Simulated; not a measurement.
# Al₂H (doublet): one geometry, many settings, part 2 of 2

Gaussian basis; the settings change from run to run. The steps go on from the part before.

## Step 7: CCSD on UHF/6-31G

in.yaml reads:

```yaml
crystal:
  periodic: [false, false, false]
  atoms:
    - {symbol: Al, position_ang: [0.000000, 0.000000, 0.352569]}
    - {symbol: Al, position_ang: [0.000000, 0.000000, -2.324369]}
    - {symbol: H, position_ang: [0.000000, 0.000000, 1.971799]}
basis:
  gaussian: {orbitals: 6-31G}
magnetization: {spin_polarized: true, initial_magnetization: 1}
correlation: {method: ccsd, electrons: outside_noble_gas, diis_vectors: 1}
```

Launch:

```sh
$ dft run in.yaml --threads 1 --pin off --events-out ev --progress --plain --max-ram 2393MiB
```

What it wrote:

```text
Functional definition: HF
  name "HF"
  cite "Fock, Z. Phys. 61, 126 (1930) doi:10.1007/BF01340294"
  parent pbe
  exchange = exact_x
  correlation = 0
308 factors; integrals over basis functions are off by at most 1.4e-4 eV
mean field evaluation 1: about -13177.8602 eV, gradient 4.6e0 eV
mean field evaluation 2: about -13177.8632 eV, gradient 4.6e0 eV
mean field evaluation 4: about -13178.3021 eV, gradient 5.3e-1 eV
mean field evaluation 8: about -13178.3299 eV, gradient 5.2e-2 eV
mean field evaluation 16: about -13178.3424 eV, gradient 1.4e-1 eV
mean field evaluation 32: about -13178.3298 eV, gradient 4.5e-2 eV
mean field evaluation 64: about -13177.2760 eV, gradient 3.9e0 eV
mean field evaluation 96: about -13178.3431 eV, gradient 2.1e-6 eV
mean field evaluation 128: about -13177.0429 eV, gradient 8.9e-4 eV
mean field evaluation 160: about -13177.0060 eV, gradient 2.6e-2 eV
mean field evaluation 192: about -13176.5047 eV, gradient 5.6e-4 eV
mean field evaluation 224: about -13176.2496 eV, gradient 2.1e-2 eV
mean field evaluation 256: about -13175.6648 eV, gradient 2.1e-1 eV
mean field evaluation 288: about -13175.6614 eV, gradient 4.3e-1 eV
mean field evaluation 320: about -13178.3300 eV, gradient 5.1e-3 eV
mean field evaluation 352: about -13177.0430 eV, gradient 2.5e-2 eV
mean field evaluation 384: about -13176.5047 eV, gradient 9.6e-3 eV
mean field evaluation 416: about -13175.9955 eV, gradient 4.9e-3 eV
mean field evaluation 448: about -13175.6480 eV, gradient 5.4e-2 eV
mean field evaluation 480: about -13176.7574 eV, gradient 5.4e-2 eV
mean field -13178.34309810 eV, -484.2951762535 hartree, gradient 2.1e-6 eV, S^2 0.950850; 18 other end points of the search recorded, 0 dependent functions left out
determinant -13178.34309810 eV, -484.2951762535 hartree, with singles and doubles -13180.50236399 eV, -484.3745278113 hartree
determinant -13177.04294535 eV, -484.2473965213 hartree, with singles and doubles -13179.38908884 eV, -484.3336157041 hartree
determinant -13177.00633915 eV, -484.2460512679 hartree, with singles and doubles -13179.31788976 eV, -484.3309991863 hartree
determinant -13176.76467660 eV, -484.2371703330 hartree, with singles and doubles -13178.88669883 eV, -484.3151532119 hartree
determinant -13176.50473827 eV, -484.2276177757 hartree, with singles and doubles -13178.96236855 eV, -484.3179340228 hartree
determinant -13176.24971502 eV, -484.2182458440 hartree, with singles and doubles -13178.31445809 eV, -484.2941237523 hartree
determinant -13176.01270336 eV, -484.2095358264 hartree, with singles and doubles -13178.38765452 eV, -484.2968136715 hartree
determinant -13175.99552727 eV, -484.2089046166 hartree, with singles and doubles -13178.42662943 eV, -484.2982459730 hartree
determinant -13175.68450033 eV, -484.1974745873 hartree, with singles and doubles -13178.06612657 eV, -484.2849977372 hartree
determinant -13175.64808196 eV, -484.1961362371 hartree, with singles and doubles -13177.64344734 eV, -484.2694645624 hartree
determinant -13178.33000938 eV, -484.2946952519 hartree, with singles and doubles -13180.52010254 eV, -484.3751796909 hartree
determinant -13178.34309810 eV, -484.2951762535 hartree, with singles and doubles -13180.51619876 eV, -484.3750362295 hartree
determinant -13178.33000938 eV, -484.2946952519 hartree, with singles and doubles -13180.51938222 eV, -484.3751532196 hartree
10 core orbitals not correlated: weight in the atoms' cores, before any rotation towards them, 1.000 or more for the frozen orbitals, at most 0.000 for the correlated occupied ones
reference -13178.33000938 eV, -484.2946952519 hartree; 4, 3 occupied and 14, 15 virtual orbitals, 308 factors
second order -1.46140861 eV of doubles, -0.00000000 eV of singles
cycle   1  -2.18936991 eV  change    2.9e-6 eV  update   2.5e-6
Total energy: -13180.51937929 eV, -484.3751531120 hartree
```

It took 2.6 s on 1 thread of Intel Xeon Platinum 8375C at 2.90GHz, shared host.

From the report: ⟨S²⟩ of the determinant 0.762 (pure doublet: 0.75); correlation -2.1894 eV; T1 0.023; largest double amplitude 0.08.

## Step 8: CCSD(T) on ROHF/def2-SVPD

in.yaml reads:

```yaml
crystal:
  periodic: [false, false, false]
  atoms:
    - {symbol: Al, position_ang: [0.000000, 0.000000, 0.352569]}
    - {symbol: Al, position_ang: [0.000000, 0.000000, -2.324369]}
    - {symbol: H, position_ang: [0.000000, 0.000000, 1.971799]}
basis:
  gaussian: {orbitals: def2-SVPD}
magnetization: {spin_polarized: false, initial_magnetization: 1}
correlation: {method: ccsd_t, electrons: outside_noble_gas}
```

The command is unchanged.

What it wrote:

```text
Functional definition: HF
  name "HF"
  cite "Fock, Z. Phys. 61, 126 (1930) doi:10.1007/BF01340294"
  parent pbe
  exchange = exact_x
  correlation = 0
503 factors; integrals over basis functions are off by at most 1.1e-3 eV
mean field evaluation 1: about -13174.6518 eV, gradient 7.3e0 eV
mean field evaluation 2: about -13174.6554 eV, gradient 7.3e0 eV
mean field evaluation 4: about -13175.2293 eV, gradient 9.4e-1 eV
mean field evaluation 8: about -13175.2480 eV, gradient 2.2e-1 eV
mean field evaluation 16: about -13174.6517 eV, gradient 7.3e0 eV
mean field evaluation 32: about -13174.0490 eV, gradient 4.4e0 eV
mean field evaluation 64: about -13175.2510 eV, gradient 1.8e-4 eV
mean field evaluation 96: about -13172.9847 eV, gradient 3.6e0 eV
mean field evaluation 128: about -13172.7242 eV, gradient 1.0e-2 eV
mean field evaluation 160: about -13172.4440 eV, gradient 3.1e0 eV
mean field -13175.25102032 eV, -484.1815444908 hartree, gradient 1.3e-6 eV, S^2 0.750000; 7 other end points of the search recorded, 0 dependent functions left out
mean field evaluation 192: about -13175.3259 eV, gradient 1.6e-1 eV
mean field evaluation 224: about -13175.3270 eV, gradient 5.3e-1 eV
determinant -13175.25102032 eV, -484.1815444908 hartree, with singles and doubles -13178.85431985 eV, -484.3139633060 hartree
determinant -13173.27461110 eV, -484.1089127915 hartree, with singles and doubles -13177.08508580 eV, -484.2489451542 hartree
determinant -13172.77806580 eV, -484.0906650884 hartree, with singles and doubles -13176.68204093 eV, -484.2341335284 hartree
determinant -13172.72422471 eV, -484.0886864648 hartree, with singles and doubles -13176.53720302 eV, -484.2288108332 hartree
10 core orbitals not correlated: weight in the atoms' cores, before any rotation towards them, 1.000 or more for the frozen orbitals, at most 0.000 for the correlated occupied ones
reference -13175.25102032 eV, -484.1815444908 hartree; 4, 3 occupied and 42, 43 virtual orbitals, 503 factors
second order -2.66466425 eV of doubles, -0.03386116 eV of singles
cycle   1  -3.57252384 eV  change   -6.0e-2 eV  update   1.9e-2
cycle   2  -3.57659775 eV  change   -4.1e-3 eV  update   6.4e-3
cycle   3  -3.57904643 eV  change   -2.4e-3 eV  update   2.3e-3
cycle   4  -3.58000367 eV  change   -9.6e-4 eV  update   8.2e-4
cycle   5  -3.58024177 eV  change   -2.4e-4 eV  update   3.9e-4
cycle   6  -3.58034234 eV  change   -1.0e-4 eV  update   1.7e-4
cycle   7  -3.58036663 eV  change   -2.4e-5 eV  update   6.7e-5
cycle   8  -3.58035759 eV  change    9.0e-6 eV  update   2.6e-5
cycle   9  -3.58035070 eV  change    6.9e-6 eV  update   1.1e-5
cycle  10  -3.58034921 eV  change    1.5e-6 eV  update   5.5e-6
perturbative correction -0.13814228 eV, -0.0050766350 hartree
Total energy: -13178.96951180 eV, -484.3181965325 hartree
```

Wall time 4.4 s (1 thread of Intel Xeon Platinum 8375C at 2.90GHz, shared host).

From the report: correlation -3.7185 eV; T1 0.025; largest double amplitude 0.07.

## Step 9: HF/6-31G

in.yaml, as its differences from that of step 8:

```diff
@@ -7,4 +7,5 @@
 basis:
-  gaussian: {orbitals: def2-SVPD}
+  gaussian: {orbitals: 6-31G, fitting: {mean_field: def2-universal-jkfit}}
 magnetization: {spin_polarized: false, initial_magnetization: 1}
-correlation: {method: ccsd_t, electrons: outside_noble_gas}
+hamiltonian: {xc: hf}
+output: {orbitals: {seedname: orbitals}}
```

Same command.

What it wrote:

```text
Functional definition: HF
  name "HF"
  cite "Fock, Z. Phys. 61, 126 (1930) doi:10.1007/BF01340294"
  parent pbe
  exchange = exact_x
  correlation = 0
274 factors; integrals over basis functions are off by at most 9.9e-2 eV
mean field evaluation 1: about -13177.8635 eV, gradient 6.4e0 eV
mean field evaluation 2: about -13178.2336 eV, gradient 2.1e0 eV
mean field evaluation 4: about -13178.2933 eV, gradient 3.6e-1 eV
mean field evaluation 8: about -13157.8235 eV, gradient 5.5e1 eV
mean field evaluation 16: about -13178.3036 eV, gradient 1.0e-1 eV
mean field evaluation 32: about -13175.7824 eV, gradient 5.5e0 eV
mean field -13178.30492553 eV, -484.2937734372 hartree, gradient 1.7e-5 eV, S^2 0.750000; 0 other end points of the search recorded, 0 dependent functions left out
reference -13178.30492553 eV, -484.2937734372 hartree; 14, 13 occupied and 14, 15 virtual orbitals, 274 factors
Total energy: -13178.30492553 eV, -484.2937734372 hartree
```

Wall time 0.24 s (1 thread of Intel Xeon Platinum 8375C at 2.90GHz, shared host).

## Step 10: NEVPT2(3,6)/STO-3G

in.yaml reads:

```yaml
crystal:
  periodic: [false, false, false]
  atoms:
    - {symbol: Al, position_ang: [0.000000, 0.000000, 0.352569]}
    - {symbol: Al, position_ang: [0.000000, 0.000000, -2.324369]}
    - {symbol: H, position_ang: [0.000000, 0.000000, 1.971799]}
basis:
  gaussian: {orbitals: STO-3G, fitting: {mean_field: def2-universal-jkfit}}
magnetization: {spin_polarized: false, initial_magnetization: 1}
correlation: {method: sc_nevpt2, electrons: outside_noble_gas, active_space: {window: {electrons: 3, orbitals: 6}, states: [{multiplicity: 2, weights: [1, 1, 0.5]}, {multiplicity: 4, weights: [1]}]}}
accuracy: high
```

The command is unchanged.

What it wrote:

```text
Functional definition: HF
  name "HF"
  cite "Fock, Z. Phys. 61, 126 (1930) doi:10.1007/BF01340294"
  parent pbe
  exchange = exact_x
  correlation = 0
274 factors; integrals over basis functions are off by at most 7.0e-3 eV
mean field evaluation 1: about -13016.0976 eV, gradient 1.1e1 eV
mean field evaluation 2: about -13017.0181 eV, gradient 4.2e0 eV
mean field evaluation 4: about -13017.1127 eV, gradient 7.5e-1 eV
mean field evaluation 8: about -13017.1450 eV, gradient 2.9e-7 eV
mean field evaluation 16: about -13015.8707 eV, gradient 1.1e1 eV
mean field evaluation 32: about -13016.5984 eV, gradient 4.4e0 eV
mean field -13017.14504976 eV, -478.3712572410 hartree, gradient 8.2e-9 eV, S^2 0.750000; 6 other end points of the search recorded, 0 dependent functions left out
reference -13017.14504976 eV, -478.3712572410 hartree; 14, 13 occupied and 5, 6 virtual orbitals, 274 factors
state -13018.03508075 eV, -478.4039652764 hartree
state -13018.03481505 eV, -478.4039555123 hartree
state -13016.15239346 eV, -478.3347777946 hartree
state -13018.03508075 eV, -478.4039652764 hartree; corrected -13018.79414432 eV, -478.4318603480 hartree
state -13018.03481505 eV, -478.4039555123 hartree; corrected -13018.79391233 eV, -478.4318518226 hartree
state -13016.15239346 eV, -478.3347777946 hartree; corrected -13016.91825088 eV, -478.3629225357 hartree
state -13015.08596943 eV, -478.2955874345 hartree
state -13015.08596943 eV, -478.2955874345 hartree; corrected -13015.95029266 eV, -478.3273507271 hartree
Total energy: -13017.71356421 eV, -478.3921497616 hartree
```

Run time: 1.4 s. Hardware: 1 thread of Intel Xeon Platinum 8375C at 2.90GHz, shared host.

From the report: 44 determinants; active occupations (of the averaged states) 1.63, 0.53, 0.52, 0.19, 0.07, 0.06.

## Step 11: The runs in one table

Where basis and cores are those of an earlier FCI/6-31G run (-13180.6071 eV), and the state is the same kind, the miss against it is given. † marks a result that the program doubts.

| level | correlated | functions | energy (eV) | from FCI (meV) | time |
| --- | --- | --- | --- | --- | --- |
| MRCISD+Q(relaxed)(7,5)/6-31G | valence | 28 | -13180.6310 |  | 1.5 s |
| MRCISD+Q(relaxed)(5,6)/6-31G (relativity set) | all | 28 | -13202.3716 |  | 2.8 s |
| MP2 on ROHF/6-31G | all | 28 | -13179.9763 |  | 0.84 s |
| BCCD/6-31G (on PBE0 orbitals) | all | 28 | -13180.6898 |  | 3.1 s |
| MRCISD+Q(3,7)/6-31G (mean of several states, beside a point charge, relativity set) † | outside noble gas | 28 | -13201.7014 |  | 11 s |
| CCSD on UHF/6-31G | outside noble gas | 28 | -13180.5194 | 87.7 | 2.6 s |
| CCSD(T) on ROHF/def2-SVPD | outside noble gas | 56 | -13178.9695 |  | 4.4 s |
| HF/6-31G |  | 28 | -13178.3049 | 2302.2 | 0.24 s |
| NEVPT2(3,6)/STO-3G (mean of several states) | outside noble gas | 19 | -13017.7136 |  | 1.4 s |

## Step 12: Outcome

This closing draws on all 2 parts.

| quantity | value |
| --- | --- |
| runs | 9 |
| quickest | HF/6-31G, 0.24 s |
| slowest | MRCISD+Q(3,7)/6-31G (mean of several states, beside a point charge, relativity set) †, 11 s |

What this shows: Total energies in different bases, with other cores or another treatment of relativity can't be set against each other. MRCISD+Q(3,7)/6-31G (mean of several states, beside a point charge, relativity set) † took 44 times as long as HF/6-31G; the jobs differ in more than the method. Hartree-Fock, CASSCF and CASCI lack dynamic correlation by design.
